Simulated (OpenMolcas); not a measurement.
**AlCl (aluminium monochloride) at BPBE/ANO-RCC-VDZP (DKH8)**

What is the energy change on altering one bond length of AlCl (aluminium monochloride) at BPBE/ANO-RCC-VDZP (DKH8)? 

The calculation is run with OpenMolcas 26.06.

**Experimental background.**

For the free AlCl molecule, ultraviolet absorption in laser-ablated gas cooled by helium puts the A¹Π(v′=0) ← X¹Σ⁺(v=0) Q branch of Al³⁵Cl, a peak of overlapping lines, at 38237.4877 ± 0.0005 cm⁻¹ [1]. Laser-induced fluorescence in a cryogenic buffer-gas beam used the same Q transitions, at a nominal wavelength of 261.5 nm [2]. A Dunham fit to the absorption data, which cover only the 0–0 and 1–1 bands, gives a minimum-to-minimum energy Tₑ of 38253.22 ± 0.02 cm⁻¹ [1]. The Q-branch peak lies about 16 cm⁻¹ below this, chiefly because the zero-point energy is smaller in the A state.

For the A state, the fit gives harmonic frequencies ωₑ of 452.54 ± 0.05 cm⁻¹ (Al³⁵Cl) and 447.19 ± 0.05 cm⁻¹ (Al³⁷Cl) [1]; anharmonicity puts the fundamentals about 11 cm⁻¹ lower. The rotational constants Bₑ are 0.24535 ± 0.00002 and 0.23958 ± 0.00002 cm⁻¹, respectively [1]. The equilibrium bond length is reported as 2.1220 Å [1], but Bₑ implies a bond about 0.002 Å longer, so the third decimal is doubtful.

For the a³Π₁ state, two experimental Tₑ values quoted from earlier work are 24593.84 and 24855.46 cm⁻¹ [1]. Their difference is close to the zero-point energy of the triplet state, so the higher value may refer to its v=0 level, counted from the ground-state minimum, rather than to its own minimum. The same two experiments give a³Π₁–a³Π₀ splittings of 65.84 and 62.36 cm⁻¹, and a³Π₂–a³Π₁ splittings of 64.16 and 64.29 cm⁻¹ [1]; the spread is thus much larger for the lower interval.

Sources

[1] "Spectroscopy on the $A^1\Pi \leftarrow X^1\Sigma^+$ Transition of Buffer-Gas Cooled AlCl" (2021, arXiv:2105.01211)
[2] "Low Duty Cycle Pulsed UV Technique for Spectroscopy of Aluminum Monochloride" (2024, arXiv:2406.03483)

The runs below aren't set against these values.

## 1. The molecule

The species is AlCl (2 atoms), meant as a singlet with charge 0. As SMILES, `[Al][Cl]`. The bond length is the measured one.

Bond lengths: Al1–Cl2 2.130 Å.

## 2. Energy and gradient at BPBE/ANO-RCC-VDZP (DKH8)

Contents of job.input:

```
&GATEWAY
Coord
2
angstrom
Al       0.000000       0.000000       0.000000
Cl       0.000000       0.000000       2.130113
Basis = ANO-RCC-VDZP
Group = NoSym
&SEWARD
Relativistic = R08O02
Expert
&SCF
KSDFT = BPBE
PrOrbitals = 0
&ALASKA
```

Command:

```sh
export MOLCAS_MEM=1860
pymolcas job.input > job.log
```

Log:

```text
--- Start Module: gateway ---
[...]
--- Stop Module: gateway /rc=_RC_ALL_IS_WELL_ ---
[...]
 ###    WARNING:  EXPERT option is ON!                                       ###
 ###############################################################################
               SEWARD will generate:
[...]
      Basis functions           36
[...]
--- Start Module: scf ---
[...]
       Convergence after  10 Iterations
[...]
::    Total KS-DFT energy                            -704.4866236476
[...]
      Total spin, S                                     0.0000000000
[...]
      Total electronic charge=   30.000000
      Total            charge=   -0.000000
[...]
      Dipole Moment (debye):
      Origin of the operator (angstrom)=    0.0000    0.0000    1.2024
                   X=  2.2296E-12               Y= -1.3143E-12               Z= -1.3445E+00           Total=  1.3445E+00
      Quadrupole Moment (debye*angstrom):
[...]
--- Stop Module: scf /rc=_RC_ALL_IS_WELL_ ---
[...]
--- Start Module: alaska ---
[...]
 *              Molecular gradients               *
 **************************************************
  Irreducible representation: a
 ------------------------------------------------------------------------------------------
                              X                       Y                       Z
 ------------------------------------------------------------------------------------------
  AL1               1.05403504004062E-14   -4.80262351370037E-15    1.58125657679324E-02
  CL2              -1.05429507915542E-14    4.80435823717635E-15   -1.58125657679218E-02
 ------------------------------------------------------------------------------------------
--- Stop Module: alaska /rc=_RC_ALL_IS_WELL_ ---
[...]
```

Wall time 6.6 s (1 thread of Arm Neoverse V1, shared host); peak memory 0.39 GiB.

## 3. The distorted shape at the same level

Contents of job.input:

```
&GATEWAY
 Coord
 2
 angstrom
 Al       0.000000       0.000000      -1.065087
 Cl       0.000000       0.000000       2.130113
 Basis
 ANO-RCC-VDZP
 Group
 NoSym

&SEWARD
 Relativistic
 R08O02
 Expert

&SCF
 KSDFT
 BPBE
 PrOrbitals
 0

&ALASKA
```

Command:

```sh
export MOLCAS_MEM=1860
pymolcas job.input > job.log
```

Log:

```text
--- Start Module: gateway ---
[...]
--- Stop Module: gateway /rc=_RC_ALL_IS_WELL_ ---
[...]
 ###    WARNING:  EXPERT option is ON!                                       ###
 ###############################################################################
               SEWARD will generate:
[...]
      Basis functions           36
[...]
--- Start Module: scf ---
[...]
       Convergence after  15 Iterations
[...]
::    Total KS-DFT energy                            -704.4235383990
[...]
      Total spin, S                                     0.0000000000
[...]
      Total electronic charge=   30.000000
      Total            charge=   -0.000000
[...]
      Dipole Moment (debye):
      Origin of the operator (angstrom)=    0.0000    0.0000    0.7385
                   X=  5.0594E-13               Y= -1.3859E-13               Z= -7.6823E+00           Total=  7.6823E+00
      Quadrupole Moment (debye*angstrom):
[...]
--- Stop Module: scf /rc=_RC_ALL_IS_WELL_ ---
[...]
--- Start Module: alaska ---
[...]
 *              Molecular gradients               *
 **************************************************
  Irreducible representation: a
 ------------------------------------------------------------------------------------------
                              X                       Y                       Z
 ------------------------------------------------------------------------------------------
  AL1              -1.06532375515971E-16    2.34719164549395E-15   -3.67825832288142E-02
  CL2               1.07128686710838E-16   -2.34697459330126E-15    3.67825832288213E-02
 ------------------------------------------------------------------------------------------
--- Stop Module: alaska /rc=_RC_ALL_IS_WELL_ ---
[...]
```

It took 6.3 s on 1 thread of Arm Neoverse V1, shared host; peak memory 0.39 GiB.

## 4. Summary of results

At BPBE/ANO-RCC-VDZP (DKH8):

| quantity | value |
| --- | --- |
| first shape: total energy | -704.48662 Eh |
| first shape: dipole moment | 1.34 D |
| first shape: HOMO energy | -6.09 eV |
| first shape: LUMO energy | -2.34 eV |
| first shape: HOMO–LUMO gap | 3.74 eV |
| first shape: largest force on an atom | 0.813 eV/Å |
| distorted shape: total energy | -704.42354 Eh |
| distorted shape: dipole moment | 7.68 D |
| distorted shape: HOMO energy | -5.53 eV |
| distorted shape: LUMO energy | -3.72 eV |
| distorted shape: HOMO–LUMO gap | 1.81 eV |
| distorted shape: largest force on an atom | 1.891 eV/Å |
| energy change with the Al1–Cl2 bond stretched from 2.130 to 3.195 Å | 1.717 eV |

**Reading.** With the Al1–Cl2 bond stretched from 2.130 to 3.195 Å the energy rises by 1.72 eV (40 kcal/mol). The first shape isn't relaxed at this level, so the change isn't measured from a minimum. The largest force (first shape) is 0.81 eV/Å: the shape isn't a stationary point for this species at this level.
